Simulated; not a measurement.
With DFT-r²SCAN with PAW potentials, RuS2 in the cubic phase (Pa-3; Ru on 4a, S on 8c) relaxes to a = 5.632 Å. Ru has 6 nearest neighbours from 2.36 Å (octahedral); S has 4 nearest neighbours from 2.19 Å (tetrahedral). Against the elements it lies at -0.71 eV/atom, with no fitted shifts.

The Kohn–Sham gap is 0.88 eV (indirect). The valence maximum lies on the Γ–X line, 90 % of the way from Γ and the conduction minimum at Γ.

Measured, for comparison: ΔH_f (eV/atom) -0.71 [room temperature; 298 K; as given in Amanda Wang, Ryan Kingsbury, Matthew McDermott et al., Scientific Reports (2021), doi:10.1038/s41598-021-94550-5] against -0.71. The calculation is for a static lattice.

Symmetry was held in the r²SCAN relaxation. The run is not spin-polarised. The references are the lowest solids computed at this level, not always the standard phases. Scalar-relativistic: spin–orbit coupling is off unless named, which matters more the heavier the elements.

Potentials: the later of the program's two PAW sets.
